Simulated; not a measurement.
ZnSiP$_{2}$ (chalcopyrite): measured values beside static-lattice DFT from the program (plane waves, PAW), each functional on its own relaxed cell.

Basis and source of the measured values:
- a, c: room temperature; 293 K; as given in Aaron D. Martinez, Emily L. Warren, Prashun Gorai et al., Energy & Environmental Science (2015), arXiv:1506.05371
- gap: single crystal, optical; temperature not stated; as given in Aaron D. Martinez, Emily L. Warren, Prashun Gorai et al., Energy & Environmental Science (2015), arXiv:1506.05371

```csv
quantity,measured,HSE06,LDA,PBEsol,r²SCAN
a (Å),5.399,5.403,5.306,5.353,5.377
c (Å),10.450,10.465,10.381,10.446,10.466
gap (eV),2.10,2.00,1.11,1.16,1.55
```

Where the basis is not the static lattice, differences also hold thermal and zero-point effects, which the calculations leave out.

All cells were relaxed under the symmetry of their starts (and spin orders); stability against distortions was not tested throughout.

Potentials: the later of the program's two PAW sets.

The program is a plane-wave DFT code.
